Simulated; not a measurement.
# Data sheet: Ca (DFT)

Ca:
```
Ca
1.0
    0.00000     2.72726     2.72726
    2.72726     0.00000     2.72726
    2.72726     2.72726     0.00000
Ca
1
Cartesian
  0.00000   0.00000   0.00000
```

Space group Fm-3m (No. 225), fcc (Cu type); conventional cell a = 5.4545 Å, b = 5.4545 Å, c = 5.4545 Å, α = 90.00°, β = 90.00°, γ = 90.00°.

Method: PBEsol in a plane-wave PAW code. Structure relaxed to zero pressure with the same functional. Other levels are named where they apply.

**Cell and energy**

```yaml
volume_per_atom: 40.57 Å³
density: 1.64 g/cm³
```

**Electronic structure**

```yaml
electronic_character: metallic (no gap)
Density of states at the Fermi level: 1.6 states/eV per atom (mean over ±0.08 eV)
```

**Mechanics**

```yaml
Bulk modulus (Birch–Murnaghan fit): 17.9 GPa
Pressure derivative B′: 3.0
Elastic constants (relaxed ions, GPa): C11 = 23.1, C12 = 15.7, C44 = 16.2
mechanical_stability: stable (all eigenvalues of C positive)
hill_bulk_and_shear_moduli: 18.1 and 9.0 GPa
Young's modulus: 23.3 GPa
Poisson's ratio: 0.29
debye_temperature_from_the_elastic_constants: 227 K
```

**Phonons**

```yaml
dynamical_stability_on_the_path: stable (no imaginary branch)
zero_point_energy: 21.2 meV/atom
Vibrational entropy at 300 K: 41.6 J/(K·mol of atoms)
```

Measured values beside these (the calculation is for a static lattice, so differences also hold thermal and zero-point effects unless the basis says static lattice):

| quantity | measured | PBEsol | basis and source |
|---|---|---|---|
| a (Å) | 5.553 | 5.455 | static lattice; 0 K; as given in Gábor I. Csonka, John P. Perdew, Adrienn Ruzsinszky et al., Physical Review B (2009), arXiv:0903.4037 |
| B₀ (GPa) | 18.6 | 17.9 | static lattice; 0 K; corrected for temperature and zero-point phonon effects; sources disagree; as given in H. Levämäki, M. P. J. Punkkinen, K. Kokko et al., Physical Review B (2014), arXiv:1402.3671 |
| C44 (GPa) | 16.0 | 16.2 | temperature not stated; as given in Travis E. Jones, Mark E. Eberhart, Dennis P. Clougherty, Physical Review Letters (2010), arXiv:1012.0803 |

The cell was relaxed with PBEsol under the symmetry of its start. As this level gives no gap, shear constants depend on the k-mesh and smearing (Fermi–Dirac, 0.1 eV here). As this level gives no gap, phonon frequencies hold no LO–TO term and depend on the k-mesh and smearing (Fermi–Dirac, 0.1 eV here).

Potentials: the earlier of the program's two PAW sets. The files were generated under PBE; for other functionals the program regenerates the frozen cores, and for LDA and PBEsol the local potential too.
